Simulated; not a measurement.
In r²SCAN in a plane-wave PAW code, Mg₂Si in the fluorite or antifluorite type structure (Fm-3m) relaxes to a = 6.340 Å. Mg has 4 nearest neighbours from 2.75 Å (tetrahedral); Si has 8 nearest neighbours from 2.75 Å (cubic). Against the elements it lies at -0.20 eV/atom, with no fitted shifts.

It is gapped at this level: 0.45 eV (indirect). The valence maximum lies at Γ and the conduction minimum at X (3 equivalent valleys).

Measured, for comparison: gap (eV) 0.77 [indirect, Γ–X; temperature not stated; as given in Byungki Ryu, Sungjin Park, Eun-Ae Choi et al., Journal of the Korean Physical Society (2019), arXiv:1905.06140] against 0.45; ΔH_f (eV/atom) -0.27 [room temperature; 298 K; as given in Amanda Wang, Ryan Kingsbury, Matthew McDermott et al., Scientific Reports (2021), doi:10.1038/s41598-021-94550-5] against -0.20. The calculation is for a static lattice.

Symmetry was held in the r²SCAN relaxation. The references are the lowest solids computed at this level, not always the standard phases.

Potentials: the earlier of the program's two PAW sets. The files were generated under PBE; for other functionals the program regenerates the frozen cores, and for LDA and PBEsol the local potential too.
